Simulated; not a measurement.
**Chalcopyrite AgGaSe2**

Computed with HSE06 (plane waves, PAW).

Settings: plane-wave cutoff 460 eV, 6×6×6 k mesh, Fermi–Dirac smearing 0.01 eV, no spin polarisation, scalar-relativistic PAW data made under PBE.

Cell (relaxed at this level):

```cif
data_Ag2Ga2Se4
_chemical_formula_sum 'Ag2 Ga2 Se4'
_space_group_name_H-M_alt 'P 1'
_space_group_IT_number 1
_cell_length_a 6.98411
_cell_length_b 6.98411
_cell_length_c 6.98411
_cell_angle_alpha 128.867
_cell_angle_beta 128.867
_cell_angle_gamma 75.225
loop_
_space_group_symop_operation_xyz
  'x, y, z'
loop_
_atom_site_label
_atom_site_type_symbol
_atom_site_fract_x
_atom_site_fract_y
_atom_site_fract_z
_atom_site_occupancy
Ag1 Ag 0.00000 0.00000 0.00000 1
Ag2 Ag 0.75000 0.25000 0.50000 1
Ga1 Ga 0.50000 0.50000 0.00000 1
Ga2 Ga 0.25000 0.75000 0.50000 1
Se1 Se 0.37500 0.40855 0.53355 1
Se2 Se 0.59145 0.12500 0.96645 1
Se3 Se 0.87500 0.84145 0.46645 1
Se4 Se 0.15855 0.62500 0.03355 1
```

```json
{
 "band_gap": "1.39 eV (on the SCF k mesh)"
}
```

Measured, for comparison: band gap 1.83 eV (temperature not stated, no zero-point or thermal correction, direct or pseudo-direct at Γ; as tabulated in Ghosh et al. (2024), arXiv:2401.16805).

Spin–orbit coupling is not included.

Computed values are for the static lattice.

The program is a code for electronic structure.
